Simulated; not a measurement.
In PBE in a plane-wave PAW code, CoSi₂ in the fluorite or antifluorite type structure (Fm-3m) relaxes to a = 5.360 Å. Co has 8 nearest neighbours from 2.32 Å (cubic). Against the elements it lies at -465 meV/atom, with no fitted shifts.

Electronic character: metallic (no gap).

An equation-of-state fit gives a bulk modulus of 178 GPa.

Measured, for comparison: a (Å) 5.365 [room temperature; as given in Ganesh Hegde, R. Chris Bowen, Applied Physics Letters (2014), arXiv:1405.1317] against 5.360; ΔH_f (eV/atom) -0.36 [room temperature; 298 K; as given in Amanda Wang, Ryan Kingsbury, Matthew McDermott et al., Scientific Reports (2021), doi:10.1038/s41598-021-94550-5] against -0.46. The calculation is for a static lattice.

The PBE relaxation kept the symmetry of its start. The run is not spin-polarised. The references are the lowest solids computed at this level, not always the standard phases.

Potentials: the earlier of the program's two PAW sets.
